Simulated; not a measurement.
**Data sheet: PdS₂ (DFT)**

PdS$_{2}$:
```
CELL_PARAMETERS angstrom
      5.49243     0.00000     0.00000
      0.00000     5.58542     0.00000
      0.00000     0.00000     8.80939
ATOMIC_POSITIONS crystal
  S  0.10529 0.11149 0.42867
  S  0.39471 0.88851 0.92867
  S  0.60529 0.38851 0.57133
  S  0.89471 0.61149 0.07133
  S  0.89471 0.88851 0.57133
  S  0.60529 0.11149 0.07133
  S  0.39471 0.61149 0.42867
  S  0.10529 0.38851 0.92867
  Pd 0.00000 0.00000 0.00000
  Pd 0.50000 0.00000 0.50000
  Pd 0.50000 0.50000 0.00000
  Pd 0.00000 0.50000 0.50000
```

Space group Pbca (No. 61); conventional cell a = 5.492 Å, b = 5.585 Å, c = 8.809 Å, α = β = γ = 90.00°.

Method: the unnamed program at the PBE level (PAW). The cell and atoms are relaxed at this level. Other levels are named where they apply.

### Cell and energy

* **Volume per atom**: 22.52 Å³
* **Density**: 4.19 g/cm³
* **Formation energy from the elements (no fitted shifts)**: -0.29 eV/atom

### Electronic structure

- Band gap: 0.71 eV (indirect)
- Valence-band maximum: at Γ
- Conduction-band minimum: off the standard path, at k = (0.398, 0.466, 0.000) in fractions of the reciprocal vectors
- Smallest direct gap on the standard path: 1.36 eV
- Electron effective mass: 0.38, 0.73, 2.1 mₑ (principal values)
- Hole effective mass: 0.85, 2.0, 3.2 mₑ (principal values)

Measured values beside these (the calculation is for a static lattice, so differences also hold thermal and zero-point effects unless the basis says static lattice):

| quantity | measured | PBE | basis and source |
|---|---|---|---|
| gap (eV) | 0.70 | 0.71 (no spin–orbit coupling) | indirect, bulk, cited; temperature not stated; as given in Two-dimensional noble-metal chalcogenides and phosphochalcogenides, Angew. Chem. Int. Ed. (2020), anie201914886, PMC7463173 |

The workflow started from an entry of the Crystallography Open Database (COD). Its standing as an ambient phase is unchecked. The cell was relaxed with PBE under the symmetry of its start; whether a distortion lowers the energy is not shown. The run is not spin-polarised. The volume lies over 15 % above that of the usual cell of this phase: another minimum, or an error of the functional. A crystal of weakly bound layers computed without a dispersion correction: the cell and the soft elastic constants depend strongly on that. The references are the lowest solids computed at this level, not always the standard phases. Scalar-relativistic: spin–orbit coupling is off unless named, which matters more the heavier the elements.

Potentials: the later of the program's two PAW sets.
